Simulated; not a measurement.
# C4H7N: geometry optimisation

What geometry does C4H7N take? A script is to give a geometry optimisation; the system is C4H7N. SMILES: CCCC#N.

All numbers are computed with an electronic-structure code, driven from Python. Level of theory: r2SCAN/6-31G*.

**What was measured.**

NIST CCCBDB Release 22 (SRD 101), experimental dipoles reports, for the gas of C4H7N: dipole moment 4.07 D.

The results are compared with them further down.

### 1 The system

Bond lengths: C1–C2 1.520 Å, C2–C3 1.527 Å, C3–C4 1.469 Å, C4–N5 1.160 Å, C1–H6 1.095 Å, C1–H7 1.095 Å, C1–H8 1.095 Å, C2–H9 1.097 Å, C2–H10 1.097 Å, C3–H11 1.096 Å, C3–H12 1.096 Å. Angles (14 of 19 angles, heavy atoms first): C1–C2–C3 111.5°, C2–C3–C4 111.1°, C3–C4–N5 179.9°, C1–C2–H9 109.2°, C1–C2–H10 109.2°, C3–C2–H9 110.0°, C3–C2–H10 110.0°, C2–C1–H6 110.3°, C2–C1–H7 111.0°, C2–C1–H8 111.0°, C2–C3–H11 109.9°, C2–C3–H12 109.9°, C4–C3–H11 109.5°, C4–C3–H12 109.4°.

The script holds or builds the structure itself.

### 2 The code

Contents of opt_c4h7n.py:

```python
"""Minimum-energy structure of C4H7N."""

import itertools

import dft as az
from ase import Atoms
from ase.data import atomic_numbers, covalent_radii
import numpy as np

atoms = Atoms(["C", "C", "C", "C", "N", "H", "H", "H", "H", "H", "H", "H"], positions=[
    [-1.5655, -0.3431, -0.0415],
    [-0.0739, -0.5629, 0.1546],
    [0.723, 0.7067, -0.1378],
    [2.162, 0.4834, 0.0545],
    [3.2991, 0.309, 0.206],
    [-2.1159, -1.2645, 0.1732],
    [-1.9381, 0.4389, 0.6278],
    [-1.7864, -0.0479, -1.0722],
    [0.2598, -1.376, -0.502],
    [0.1092, -0.893, 1.1847],
    [0.388, 1.5164, 0.5207],
    [0.5387, 1.0329, -1.168],
])
geometry = az.Crystal.molecule_from_ase(atoms)

base = geometry.calculation()
base = base.basis(gaussian="6-31G*").functional("r2SCAN")
symbols = [site.symbol for site in geometry.cartesian_sites]
start = np.array([site.position_ang for site in geometry.cartesian_sites], dtype=float)
rep = base.relax(force_tolerance=0.02).run(threads=1).report
end = np.array(rep["positions_ang"])

print(f"E = {rep['free_energy_ev']:.6f} eV = {rep['free_energy_ev'] / 27.211386246:.7f} Ha")
print("converged:", rep["converged"], " doubts:", rep["published_state_doubts"] or "none")

# pairs closer than 1.2 times the sum of covalent radii, before or after
radius = [covalent_radii[atomic_numbers[s]] for s in symbols]
span = lambda where, i, j: np.linalg.norm(where[i] - where[j])
bonded = [(i, j) for i, j in itertools.combinations(range(len(symbols)), 2) if min(span(start, i, j), span(end, i, j)) < 1.2 * (radius[i] + radius[j])]
print("pair        before    after (A)")
for i, j in bonded:
    print(f"{symbols[i]}{i}-{symbols[j]}{j}".ljust(10), f"{span(start, i, j):8.4f} {span(end, i, j):8.4f}")
```

### 3 What the engine is handed

The package turns the script's settings into the engine's input:

```yaml
crystal:
  periodic: [false, false, false]
  atoms:
    - { symbol: C, position_ang: [-1.5655, -0.3431, -0.0415] }
    - { symbol: C, position_ang: [-0.0739, -0.5629, 0.1546] }
    - { symbol: C, position_ang: [0.723, 0.7067, -0.1378] }
    - { symbol: C, position_ang: [2.162, 0.4834, 0.0545] }
    - { symbol: "N", position_ang: [3.2991, 0.309, 0.206] }
    - { symbol: H, position_ang: [-2.1159, -1.2645, 0.1732] }
    - { symbol: H, position_ang: [-1.9381, 0.4389, 0.6278] }
    - { symbol: H, position_ang: [-1.7864, -0.0479, -1.0722] }
    - { symbol: H, position_ang: [0.2598, -1.376, -0.502] }
    - { symbol: H, position_ang: [0.1092, -0.893, 1.1847] }
    - { symbol: H, position_ang: [0.388, 1.5164, 0.5207] }
    - { symbol: H, position_ang: [0.5387, 1.0329, -1.168] }
basis:
  gaussian:
    orbitals: "6-31G*"
hamiltonian:
  xc: r2scan
relax:
  f_tol: 0.02
```

### 4 The run

Run with:

```
python opt_c4h7n.py
```

What it wrote:

```text
E = -5748.171490 eV = -211.2414060 Ha
converged: True  doubts: none
pair        before    after (A)
C0-C1        1.5204   1.5262
C0-H5        1.0945   1.0957
C0-H6        1.0947   1.0976
C0-H7        1.0947   1.0976
C1-C2        1.5272   1.5402
C1-H8        1.0971   1.0975
C1-H9        1.0971   1.0975
C2-C3        1.4689   1.4599
C2-H10       1.0961   1.0994
C2-H11       1.0962   1.0994
C3-N4        1.1603   1.1653
```

Wall time 15 s (1 thread of Intel Xeon 6975P-C (Granite Rapids), shared host); peak memory 0.27 GiB.

### 5 What the engine kept of the run

The report of the run holds:

```tsv
item	value
SCF cycles in all	76
orbitals	89
total energy (eV)	-5748.17149
```

### 6 Path of the relaxation

The steps of the relaxation:

```csv
step,E - E(step 1) (eV),largest force component (eV/Å)
1,0.0000,0.7573
2,-0.0133,0.1570
3,-0.0143,0.0548
4,-0.0144,0.0270
5,-0.0146,0.0133
```

Step 1 is the start.

Before: Bond lengths: C1–C2 1.520 Å, C2–C3 1.527 Å, C3–C4 1.469 Å, C4–N5 1.160 Å, C1–H6 1.095 Å, C1–H7 1.095 Å, C1–H8 1.095 Å, C2–H9 1.097 Å, C2–H10 1.097 Å, C3–H11 1.096 Å, C3–H12 1.096 Å. Angles (14 of 19 angles, heavy atoms first): C1–C2–C3 111.5°, C2–C3–C4 111.1°, C3–C4–N5 179.9°, C1–C2–H9 109.2°, C1–C2–H10 109.2°, C3–C2–H9 110.0°, C3–C2–H10 110.0°, C2–C1–H6 110.3°, C2–C1–H7 111.0°, C2–C1–H8 111.0°, C2–C3–H11 109.9°, C2–C3–H12 109.9°, C4–C3–H11 109.5°, C4–C3–H12 109.4°.

After: Bond lengths: C1–C2 1.526 Å, C2–C3 1.540 Å, C3–C4 1.460 Å, C4–N5 1.165 Å, C1–H6 1.096 Å, C1–H7 1.098 Å, C1–H8 1.098 Å, C2–H9 1.098 Å, C2–H10 1.098 Å, C3–H11 1.099 Å, C3–H12 1.099 Å. Angles (14 of 19 angles, heavy atoms first): C1–C2–C3 111.3°, C2–C3–C4 112.5°, C3–C4–N5 178.4°, C1–C2–H9 110.4°, C1–C2–H10 110.4°, C3–C2–H9 108.9°, C3–C2–H10 108.9°, C2–C1–H6 110.9°, C2–C1–H7 111.2°, C2–C1–H8 111.2°, C2–C3–H11 110.2°, C2–C3–H12 110.2°, C4–C3–H11 108.6°, C4–C3–H12 108.6°.

### 7 Summary of results

| quantity | value |
| --- | --- |
| total energy | -5748.1715 eV |
| dipole moment | 4.15 D |
| moves of the relaxation | 4 |
| energy gained | 0.015 eV |
| last largest force component | 0.0133 eV/Å |

**Reading.** After 4 moves the largest shift is 0.029 Å, of atom 6 (H). Measured dipole moment of C4H7N: 4.07 D (NIST CCCBDB Release 22 (SRD 101), experimental dipoles). This calculation gives 4.15 D (+1.9 %). The end point is the stationary point reached from this start; no frequency run checks that it is a minimum, and the basis set is modest.
